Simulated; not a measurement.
Results of r²SCAN (PAW) for antifluorite Mg2Si.

Settings: plane-wave cutoff 560 eV, 10×10×10 k mesh, Fermi–Dirac smearing 0.01 eV, scalar-relativistic PAW data made under PBE.

Energies at three volumes about the minimum:

```json
[
 {"V (Å³/atom)": "20.791", "E − E_lowest (meV/atom)": "1.60"},
 {"V (Å³/atom)": "21.215", "E − E_lowest (meV/atom)": "0.00"},
 {"V (Å³/atom)": "21.639", "E − E_lowest (meV/atom)": "1.48"}
]
```

Fit a parabola by hand: where is the minimum, what lattice constant follows, and what is the bulk modulus?

Slopes: (0.00 − 1.60)/(21.215 − 20.791) = -3.774 and (1.48 − 0.00)/(21.639 − 21.215) = 3.491 meV/Å³. Curvature E″ = 2 × (3.491 − (-3.774))/(21.639 − 20.791) = 17.134 meV/Å⁶. From the middle of the first interval, the slope vanishes at V0 = 21.0030 − (-3.774)/17.134 = 21.223 Å³/atom. B = V0 E″ = 21.223 × 17.134 meV/Å³ × 0.1602 GPa per meV/Å³ = 58.3 GPa. With 12 atoms in the cube, a = (12 × 21.223)^(1/3) = 6.339 Å. The full Birch–Murnaghan fit to all volumes gives V0 = 21.216 Å³/atom and B0 = 58.1 GPa.

Measured, for comparison: bulk modulus 55 GPa (temperature not stated, no zero-point or thermal correction, sources range from 47.0 to 55.0; as tabulated in Råsander and Moram (2015), arXiv:1505.02379). Computed less measured: bulk modulus +6 % (against room or unstated temperature, where such soft solids are markedly softer). A static lattice is as a rule a little smaller and stiffer than an uncorrected measurement, which can account for part of this in the bulk modulus.
